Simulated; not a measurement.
With the unnamed program at the r²SCAN+D4 level (PAW), MoS2 in the hexagonal phase (P6_3/mmc; Mo on 2c, S on 4f) relaxes to a = 3.174 Å, c = 12.487 Å. Mo has 6 nearest neighbours from 2.40 Å (trigonal prismatic); S has 3 nearest neighbours from 2.40 Å (trigonal pyramidal). Its formation energy from the elements is -96 kJ/mol-atom, with no fitted shifts.

It is gapped at this level: 1.06 eV (indirect). The valence maximum lies at Γ and the conduction minimum on the K–Γ line, 47 % of the way from K (6 equivalent valleys). HSE06 on the same cell gives 1.47 eV. Gap from r²SCAN+D4 with spin–orbit coupling: 1.05 eV. Electrons at the band edge weigh 0.58, 0.58, 0.83 mₑ (principal values). The hole mass is 0.71, 0.71, 0.86 mₑ (principal values).

An equation-of-state fit gives a bulk modulus of 36.0 GPa. The relaxed-ion elastic constants in GPa are C11 = 230, C12 = 60.4, C13 = 8.9, C33 = 44.1, C44 = 14.0. The elastic constants imply a Debye temperature near 349 K. Perturbation theory gives ε∞ = 14.6 (xx = yy), 5.64 (zz). Letting the ions move raises it to ε0 = 14.8 (xx = yy), 5.67 (zz). Born charges are Mo -0.75, S +0.37 e. The phonon dispersion is stable (no imaginary branch). Without the LO–TO term the highest mode at Γ lies at 474 cm⁻¹. Bader charges are Mo +1.31, S -0.66 e.

Measured, for comparison: gap (eV) 1.23 [bulk 2H; room temperature; as given in Carlos M. O. Bastos, Rafael Besse, Juarez L. F. Da Silva et al., Physical Review Materials (2019), arXiv:1903.08112] against 1.06 (1.05 with spin–orbit coupling); HSE06 1.47; a (Å) 3.160 [room temperature; 300 K; as given in arXiv:1605.07067] against 3.174; c (Å) 12.294 [room temperature; 300 K; as given in arXiv:1605.07067] against 12.487. The calculation is for a static lattice.

The cell was relaxed with r²SCAN+D4 under the symmetry of its start. The run is not spin-polarised. The references are the lowest solids computed at this level, not always the standard phases. Spin–orbit coupling is left out wherever it is not named.

Potentials: the later of the program's two PAW sets.
